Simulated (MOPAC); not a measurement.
Job for MOPAC: PM7 on C2H6S (SMILES CCS), a point of a torsion scan.

```
PM7 1SCF PRECISE CHARGE=0 THREADS=1
C2H6S

C     -0.79417403 1     0.49864909 1     0.12787428 1
C      0.10809237 1    -0.69991631 1    -0.07781354 1
S      1.80793980 1    -0.41800888 1     0.55818701 1
H     -1.77364855 1     0.29621915 1    -0.30177742 1
H     -0.38008378 1     1.38011174 1    -0.35783968 1
H     -0.92094140 1     0.70921792 1     1.18846327 1
H     -0.28508564 1    -1.57925493 1     0.43430805 1
H      0.22816860 1    -0.93049326 1    -1.13580509 1
H      1.49534608 1     0.58285084 1     1.37593623 1
```

Program output:

```
*******************************************************************************
 **                                                                           **
 **                              MOPAC v23.2.5                                **
 **                                                                           **
 *******************************************************************************
 ** MOPAC's Digital Object Identifier: https://doi.org/10.5281/zenodo.6511958 **
 **                                                                           **
 ** Please cite the open-source release paper for use of this MOPAC version:  **
 ** J. E. Moussa and J. J. P. Stewart (2026)                                  **
 ** MOPAC: An open-source semiempirical molecular orbital program             **
 ** J. Open Source Softw., 11(119), 8025, https://doi.org/10.21105/joss.08025 **
 *******************************************************************************

                              PM7 CALCULATION RESULTS

 *******************************************************************************
 *  PM7        - The PM7 Hamiltonian to be used
 *
 *
 *
 *                 CHARGE ON SYSTEM = 0
 *
 *
 *
 *  PRECISE    - TIGHTER CRITERIA TO BE USED
 *  1SCF       - DO 1 SCF AND THEN STOP
 *  THREADS=1  - MULTI-THREADING NOT USED
 *  T=         - A TIME OF 172800.0 SECONDS REQUESTED
 *  DUMP=N     - RESTART FILE WRITTEN EVERY 7200.0 SECONDS REQUESTED
 *******************************************************************************
PM7 1SCF PRECISE CHARGE=0 THREADS=1
 C2H6S

   ATOM   CHEMICAL          X               Y               Z
  NUMBER   SYMBOL      (ANGSTROMS)     (ANGSTROMS)     (ANGSTROMS)

     1       C         -0.79417403  *   0.49864909  *   0.12787428  *
     2       C          0.10809237  *  -0.69991631  *  -0.07781354  *
     3       S          1.80793980  *  -0.41800888  *   0.55818701  *
     4       H         -1.77364855  *   0.29621915  *  -0.30177742  *
     5       H         -0.38008378  *   1.38011174  *  -0.35783968  *
     6       H         -0.92094140  *   0.70921792  *   1.18846327  *
     7       H         -0.28508564  *  -1.57925493  *   0.43430805  *
     8       H          0.22816860  *  -0.93049326  *  -1.13580509  *
     9       H          1.49534608  *   0.58285084  *   1.37593623  *



          CARTESIAN COORDINATES

    NO.       ATOM           X           Y           Z

     1         C         -0.7942      0.4986      0.1279
     2         C          0.1081     -0.6999     -0.0778
     3         S          1.8079     -0.4180      0.5582
     4         H         -1.7736      0.2962     -0.3018
     5         H         -0.3801      1.3801     -0.3578
     6         H         -0.9209      0.7092      1.1885
     7         H         -0.2851     -1.5793      0.4343
     8         H          0.2282     -0.9305     -1.1358
     9         H          1.4953      0.5829      1.3759

 General Reference for PM7:
 "Optimization of Parameters for Semiempirical Methods VI: More Modifications to the
 NDDO Approximations and Re-optimization of Parameters", J. J. P. Stewart, J. Mol. Mod., 1:32, 19 (2013)
 https://link.springer.com/article/10.1007/s00894-012-1667-x

           Empirical Formula: C2 H6 S  =     9 atoms



      MOLECULAR POINT GROUP   :   C1


      RHF CALCULATION, NO. OF DOUBLY OCCUPIED LEVELS = 10


 -------------------------------------------------------------------------------
 PM7 1SCF PRECISE CHARGE=0 THREADS=1
 C2H6S



     1SCF WAS SPECIFIED, SO BFGS WAS NOT USED
     SCF FIELD WAS ACHIEVED


                              PM7 CALCULATION
                                                       MOPAC v23.2.5 Linux




          FINAL HEAT OF FORMATION =        -10.20899 KCAL/MOL =     -42.71443 KJ/MOL


          COSMO AREA              =        101.38 SQUARE ANGSTROMS
          COSMO VOLUME            =         86.93 CUBIC ANGSTROMS

          IONIZATION POTENTIAL    =          8.864500 EV
          HOMO LUMO ENERGIES (EV) =         -8.865 -0.326
          NO. OF FILLED LEVELS    =         10
          MOLECULAR WEIGHT        =         62.1294         POINT GROUP:  C1

          MOLECULAR DIMENSIONS (Angstroms)

            Atom       Atom       Distance
            H     4    S     3     3.75199
            H     7    H     5     2.94893
            H     8    H     6     2.82621


          SCF CALCULATIONS        =          1





   ATOM   CHEMICAL          X               Y               Z
  NUMBER   SYMBOL      (ANGSTROMS)     (ANGSTROMS)     (ANGSTROMS)

     1       C         -0.79417403  *   0.49864909  *   0.12787428  *
     2       C          0.10809237  *  -0.69991631  *  -0.07781354  *
     3       S          1.80793980  *  -0.41800888  *   0.55818701  *
     4       H         -1.77364855  *   0.29621915  *  -0.30177742  *
     5       H         -0.38008378  *   1.38011174  *  -0.35783968  *
     6       H         -0.92094140  *   0.70921792  *   1.18846327  *
     7       H         -0.28508564  *  -1.57925493  *   0.43430805  *
     8       H          0.22816860  *  -0.93049326  *  -1.13580509  *
     9       H          1.49534608  *   0.58285084  *   1.37593623  *

                             CARTESIAN COORDINATES

   1    C       -0.794174030     0.498649090     0.127874280
   2    C        0.108092370    -0.699916310    -0.077813540
   3    S        1.807939800    -0.418008880     0.558187010
   4    H       -1.773648550     0.296219150    -0.301777420
   5    H       -0.380083780     1.380111740    -0.357839680
   6    H       -0.920941400     0.709217920     1.188463270
   7    H       -0.285085640    -1.579254930     0.434308050
   8    H        0.228168600    -0.930493260    -1.135805090
   9    H        1.495346080     0.582850840     1.375936230


           Empirical Formula: C2 H6 S  =     9 atoms



      MOLECULAR POINT GROUP   :   C1


                  EIGENVALUES
 -29.14295 -24.81959 -21.02802 -16.08064 -14.92765 -14.22263 -12.81777 -12.54639
 -10.87354  -8.86450  -0.32592   0.19640   0.48990   0.59062   0.67313   1.88604
   3.45881   3.85988   5.09742   5.37249   5.60982   5.99688   6.56145


              NET ATOMIC CHARGES AND DIPOLE CONTRIBUTIONS

  ATOM NO.   TYPE          CHARGE      No. of ELECS.   s-Pop       p-Pop       d-Pop
    1          C          -0.440387        4.4404     1.04939     3.39100
    2          C          -0.288586        4.2886     1.07227     3.21632
    3          S          -0.203703        6.2037     1.88749     4.19049     0.12573
    4          H           0.155545        0.8445     0.84446
    5          H           0.155035        0.8450     0.84496
    6          H           0.148047        0.8520     0.85195
    7          H           0.156707        0.8433     0.84329
    8          H           0.160233        0.8398     0.83977
    9          H           0.157108        0.8429     0.84289
 DIPOLE           X         Y         Z       TOTAL
 POINT-CHG.    -1.412     0.613     0.135     1.546
 HYBRID        -0.544     0.213     0.050     0.586
 SUM           -1.956     0.825     0.185     2.132


          ATOMIC ORBITAL ELECTRON POPULATIONS

     Atom    s        px        py        pz      x^2-y^2     xz        z^2       yz        xy
    1  C   1.04939   1.12852   1.08655   1.17594
    2  C   1.07227   0.97911   1.08290   1.15431
    3  S   1.88749   1.13739   1.49938   1.55373   0.04069   0.01711   0.01060   0.04818   0.00914
    4  H   0.84446
    5  H   0.84496
    6  H   0.85195
    7  H   0.84329
    8  H   0.83977
    9  H   0.84289

 **********************
 *                    *
 * JOB ENDED NORMALLY *
 *                    *
 **********************




 == MOPAC DONE ==
```

The run finished.

Cost: roughly 0.020 core-seconds.
